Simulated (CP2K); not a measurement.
# NCO (nco radical) at UPBE0/TZV2P-MOLOPT-PBE0-GTH (core potential)

What is the vertical doublet–quartet gap of NCO (nco radical) at UPBE0/TZV2P-MOLOPT-PBE0-GTH (core potential)? 

The calculation is run with CP2K 2026.2.

5 further runs of the same task are left out: 3 that didn't finish, 2 set aside as unsound or not needed.

**Experimental background.**

NIST CCCBDB quotes, for the gas: dipole moment 0.64 D.

The runs below are set against these values where they give the same quantity.

**1. The molecule**

The species is NCO (3 atoms), meant as a doublet with charge 0. As SMILES, `[N]=C=O`. The coordinates come from a PBE0-D4/def2-TZVP relaxation.

Bond lengths: N1–C2 1.222 Å, C2–O3 1.171 Å. Angles: N1–C2–O3 180.0°.

**2. A single-point energy at UPBE0/TZV2P-MOLOPT-PBE0-GTH (core potential)**

Input file molecule.inp:

```
&GLOBAL
  PROJECT_NAME molecule
  RUN_TYPE ENERGY
  PRINT_LEVEL MEDIUM
&END GLOBAL

&FORCE_EVAL
  METHOD QUICKSTEP
  &DFT
    BASIS_SET_FILE_NAME BASIS_MOLOPT_UZH
    BASIS_SET_FILE_NAME BASIS_ADMM_UZH
    POTENTIAL_FILE_NAME POTENTIAL_UZH
    MULTIPLICITY 2
    UKS T
    ! Quickstep
    &QS
      METHOD GPW
      EPS_DEFAULT 1.0E-10
    &END QS
    ! plane-wave cutoff in Ry
    &MGRID
      CUTOFF 400
      REL_CUTOFF 50
      NGRIDS 4
    &END MGRID
    &POISSON
      PERIODIC NONE
      POISSON_SOLVER MULTIPOLE
    &END POISSON
    &SCF
      SCF_GUESS ATOMIC
      EPS_SCF 1.0E-06
      MAX_SCF 150
      ADDED_MOS 10
      &DIAGONALIZATION
        ALGORITHM STANDARD
      &END DIAGONALIZATION
      &MIXING
        METHOD DIRECT_P_MIXING
        ALPHA 0.4
      &END MIXING
    &END SCF
    ! exchange and correlation
    &XC
      &XC_FUNCTIONAL
        &PBE
          SCALE_X 0.75
          SCALE_C 1.0
        &END PBE
      &END XC_FUNCTIONAL
      &HF
        FRACTION 0.25
        &SCREENING
          EPS_SCHWARZ 1.0E-09
        &END SCREENING
        &MEMORY
          MAX_MEMORY 1050
        &END MEMORY
      &END HF
    &END XC
    &AUXILIARY_DENSITY_MATRIX_METHOD
      ADMM_TYPE ADMMS
      EXCH_CORRECTION_FUNC PBEX
    &END AUXILIARY_DENSITY_MATRIX_METHOD
    ! extra output
    &PRINT
      &MOMENTS
        PERIODIC F
        REFERENCE COM
        MAX_MOMENT 1
      &END MOMENTS
      &MO ON
        ENERGIES T
        OCCUPATION_NUMBERS T
        NDIGITS 6
        &EACH
          QS_SCF 0
        &END EACH
        ADD_LAST NUMERIC
      &END MO
      &HIRSHFELD OFF
      &END HIRSHFELD
    &END PRINT
  &END DFT
  &SUBSYS
    &CELL
      ABC 8.9 7.8 8.2
      PERIODIC NONE
    &END CELL
    &COORD
      N      0.968200     0.423100     0.579200
      C     -0.013800    -0.006000    -0.008300
      O     -0.954400    -0.417100    -0.571000
    &END COORD
    &TOPOLOGY
      &CENTER_COORDINATES
      &END CENTER_COORDINATES
    &END TOPOLOGY
    &KIND N
      BASIS_SET ORB TZV2P-MOLOPT-PBE0-GTH-q5
      BASIS_SET AUX_FIT admm-tzp-q5
      POTENTIAL GTH-PBE0-q5
    &END KIND
    &KIND C
      BASIS_SET ORB TZV2P-MOLOPT-PBE0-GTH-q4
      BASIS_SET AUX_FIT admm-tzp-q4
      POTENTIAL GTH-PBE0-q4
    &END KIND
    &KIND O
      BASIS_SET ORB TZV2P-MOLOPT-PBE0-GTH-q6
      BASIS_SET AUX_FIT admm-tzp-q6
      POTENTIAL GTH-PBE0-q6
    &END KIND
  &END SUBSYS
&END FORCE_EVAL
```

Launch:

```sh
$ OMP_NUM_THREADS=1 cp2k.psmp -i molecule.inp > molecule.out 2>&1
```

The log of the run:

```text
CP2K| version string:                                       CP2K version 2026.2
[...]
 GLOBAL| Method name                                                        CP2K
[...]
 GLOBAL| Run type                                                         ENERGY
[...]
 DFT| Spin unrestricted (spin-polarized) Kohn-Sham calculation               UKS
 DFT| Multiplicity                                                             2
[...]
 DFT| Charge                                                                   0
[...]
 FUNCTIONAL| PBE:
 QS| Method:                                                                 GPW
[...]
 QS| Density cutoff [a.u.]:                                                200.0
[...]
 QS| Relative density cutoff [a.u.]:                                        25.0
[...]
                             - Atoms:                                          3
[...]
                             - Spherical basis functions:                     87
[...]
 Number of electrons:                                                          8
[...]
     1 P_Mix/Diag. 0.40E+00    5.3     0.57033612       -29.8840363682 -2.99E+01
[...]
   128 DIIS/Diag.  0.39E-06    4.1     0.00000063       -31.5364787566 -1.05E-11
  *** SCF run converged in   128 steps ***
[...]
  Overlap energy of the core charge distribution:               0.00000314749778
  Self energy of the core charge distribution:                -79.26024112463554
  Core Hamiltonian energy:                                     22.87365856936292
  Hartree energy:                                              32.42844728859620
  Exchange-correlation energy:                                 -5.83671006352428
  Hartree-Fock Exchange energy:                                -1.74163657386744
  Total energy:                                               -31.53647875657036
[...]
  Ideal and single determinant S**2 :                    0.750000       0.767089
[...]
                     Mulliken Population Analysis
 #  Atom  Element  Kind  Atomic population (alpha,beta) Net charge  Spin moment
       1     N        1         2.952320     2.197216    -0.149536     0.755105
       2     C        2         1.827606     1.935433     0.236961    -0.107827
       3     O        3         3.220073     2.867351    -0.087425     0.352722
 # Total charge and spin        8.000000     7.000000    -0.000000     1.000000
[...]
  Dipole moment [Debye]
    X= -0.6096960E+00 Y= -0.2682236E+00 Z= -0.3668833E+00  Total=      0.7604450
 ENERGY| Total FORCE_EVAL ( QS ) energy [hartree]            -31.536478756570357
[...]
```

It took 8.8 min on 1 thread of Intel Xeon Platinum 8375C at 2.90GHz (Ice Lake), shared host; peak memory 0.79 GiB.

**3. The quartet, same level**

Input file molecule.xyz:

```xyz
3

N      0.968200     0.423100     0.579200
C     -0.013800    -0.006000    -0.008300
O     -0.954400    -0.417100    -0.571000
```

Input file job.inp:

```
&GLOBAL
    PROJECT job
    RUN_TYPE ENERGY
    PRINT_LEVEL MEDIUM
&END

&FORCE_EVAL
    METHOD QS
    &DFT
        BASIS_SET_FILE_NAME BASIS_MOLOPT_UZH
        BASIS_SET_FILE_NAME BASIS_ADMM_UZH
        POTENTIAL_FILE_NAME POTENTIAL_UZH
        CHARGE 0
        MULTIPLICITY 4
        UKS T
        &QS
            METHOD GPW
            EPS_DEFAULT 1.0E-10
        &END
        &MGRID
            CUTOFF 400
            REL_CUTOFF 50
            NGRIDS 4
        &END
        &POISSON
            PERIODIC NONE
            POISSON_SOLVER MULTIPOLE
        &END
        &SCF
            SCF_GUESS ATOMIC
            EPS_SCF 1.0E-06
            MAX_SCF 30
            &OT ON
                MINIMIZER DIIS
                PRECONDITIONER FULL_SINGLE_INVERSE
            &END
            &OUTER_SCF
                EPS_SCF 1.0E-06
                MAX_SCF 5
            &END
        &END
        &XC
            &XC_FUNCTIONAL
                &PBE
                    SCALE_X 0.75
                    SCALE_C 1.0
                &END
            &END
            &HF
                FRACTION 0.25
                &SCREENING
                    EPS_SCHWARZ 1.0E-09
                    SCREEN_ON_INITIAL_P F
                &END
                &INTERACTION_POTENTIAL
                    POTENTIAL_TYPE COULOMB
                &END
                &MEMORY
                    MAX_MEMORY 1050
                &END
            &END
        &END
        &AUXILIARY_DENSITY_MATRIX_METHOD
            ADMM_TYPE ADMMS
            EXCH_CORRECTION_FUNC PBEX
        &END
        &PRINT
            &MOMENTS
                PERIODIC F
                REFERENCE COM
                MAX_MOMENT 1
            &END
            &MO_CUBES
                NLUMO 5
                NHOMO -1
                WRITE_CUBE F
            &END
            &HIRSHFELD OFF
            &END
        &END
    &END
    &SUBSYS
        &CELL
            ABC [angstrom] 8.9 7.8 8.2
            PERIODIC NONE
        &END
        &TOPOLOGY
            COORD_FILE_NAME molecule.xyz
            COORD_FILE_FORMAT XYZ
            &CENTER_COORDINATES
            &END
        &END
        &KIND N
            BASIS_SET ORB TZV2P-MOLOPT-PBE0-GTH-q5
            BASIS_SET AUX_FIT admm-tzp-q5
            POTENTIAL GTH-PBE0-q5
        &END
        &KIND C
            BASIS_SET ORB TZV2P-MOLOPT-PBE0-GTH-q4
            BASIS_SET AUX_FIT admm-tzp-q4
            POTENTIAL GTH-PBE0-q4
        &END
        &KIND O
            BASIS_SET ORB TZV2P-MOLOPT-PBE0-GTH-q6
            BASIS_SET AUX_FIT admm-tzp-q6
            POTENTIAL GTH-PBE0-q6
        &END
    &END
&END
```

Launch:

```sh
$ OMP_NUM_THREADS=1 cp2k.psmp -i job.inp > job.out 2>&1
```

The log of the run:

```text
CP2K| version string:                                       CP2K version 2026.2
[...]
 GLOBAL| Method name                                                        CP2K
[...]
 GLOBAL| Run type                                                         ENERGY
[...]
 DFT| Spin unrestricted (spin-polarized) Kohn-Sham calculation               UKS
 DFT| Multiplicity                                                             4
[...]
 DFT| Charge                                                                   0
[...]
 FUNCTIONAL| PBE:
 QS| Method:                                                                 GPW
[...]
 QS| Density cutoff [a.u.]:                                                200.0
[...]
 QS| Relative density cutoff [a.u.]:                                        25.0
[...]
                             - Atoms:                                          3
[...]
                             - Spherical basis functions:                     87
[...]
 Number of electrons:                                                          9
[...]
     1 OT DIIS     0.80E-01    5.0     0.08677601       -29.9334924884 -2.99E+01
[...]
    11 OT DIIS     0.80E-01    4.1     0.00000089       -31.3003158101 -9.13E-10
  *** SCF run converged in    11 steps ***
[...]
  Overlap energy of the core charge distribution:               0.00000314749778
  Self energy of the core charge distribution:                -79.26024112463554
  Core Hamiltonian energy:                                     23.37141423230814
  Hartree energy:                                              32.23924260398717
  Exchange-correlation energy:                                 -5.88721571574708
  Hartree-Fock Exchange energy:                                -1.76351895346661
  Total energy:                                               -31.30031581005614
[...]
                     Mulliken Population Analysis
 #  Atom  Element  Kind  Atomic population (alpha,beta) Net charge  Spin moment
       1     N        1         3.347343     1.650360     0.002298     1.696983
       2     C        2         2.284139     1.694071     0.021789     0.590068
       3     O        3         3.368518     2.655569    -0.024087     0.712949
 # Total charge and spin        9.000000     6.000000     0.000000     3.000000
[...]
  Dipole moment [Debye]
    X=  0.1712138E-01 Y=  0.7867965E-02 Z=  0.1069863E-01  Total=      0.0216681
[...]
 HOMO - LUMO gap [eV] :    6.024420
 ENERGY| Total FORCE_EVAL ( QS ) energy [hartree]            -31.300315810056141
[...]
```

It took 11 min on 1 thread of Intel Xeon Platinum 8375C at 2.90GHz (Ice Lake), shared host; peak memory 0.79 GiB.

**4. Outcome**

Level: UPBE0/TZV2P-MOLOPT-PBE0-GTH (core potential).

| quantity | value |
| --- | --- |
| doublet: total energy | -31.53648 Eh |
| doublet: dipole moment | 0.76 D |
| doublet: HOMO energy (highest over α and β) | -9.02 eV |
| doublet: LUMO energy (lowest over α and β) | -5.73 eV |
| doublet: ⟨S²⟩ | 0.767 |
| quartet: total energy | -31.30032 Eh |
| quartet: dipole moment | 0.02 D |
| quartet: HOMO energy (highest over α and β) | -2.43 eV |
| quartet: ⟨S²⟩ | 3.776 |
| vertical energy of the quartet above the doublet | 6.426 eV |

At this shape the quartet lies 6.43 eV (148 kcal/mol) above the doublet. Experiment gives 0.64 D for the dipole moment (NIST CCCBDB), so the computed value is 0.12 D (19 %) too high.
